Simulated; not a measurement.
System: zinc-blende HgS (metastable phase). Method: PBEsol (PAW).

Numerical settings: plane-wave cutoff 520 eV, 10×10×10 k mesh, Fermi–Dirac smearing 0.01 eV, scalar-relativistic PAW data made under PBE.

A third-order Birch–Murnaghan fit to the energies gives V0 = 25.357 Å³/atom, B0 = 60.3 GPa, B′ = 4.9.

```tsv
V (Å³/atom)	P (GPa)
23.838	?
24.345	?
24.852	?
25.359	0.00
25.866	-1.14
26.373	?
26.881	-3.05
```

**Question.** Estimate the withheld pressures from this fit; the answers are the runs' own values.

**Answer.** 
- 23.838, P (GPa): 4.34
- 24.345, P (GPa): 2.72
- 24.852, P (GPa): 1.28
- 26.373, P (GPa): -2.15

The formula P = (3/2) B0 (x^(7/3) − x^(5/3)) [1 + (3/4)(B′ − 4)(x^(2/3) − 1)] with x = V0/V meets the computed pressures within 0.01 GPa when these rounded values are put in.

Measured, for comparison: equilibrium volume per atom 24.91 Å³/atom (295 K, no zero-point or thermal correction; as tabulated in Cardona et al. (2009), arXiv:0908.2634). Computed less measured: equilibrium volume per atom +1.8 %.

Spin–orbit coupling is not included; it can shift volumes and moduli of such heavy elements.

The computed numbers hold no vibrational or temperature effects.
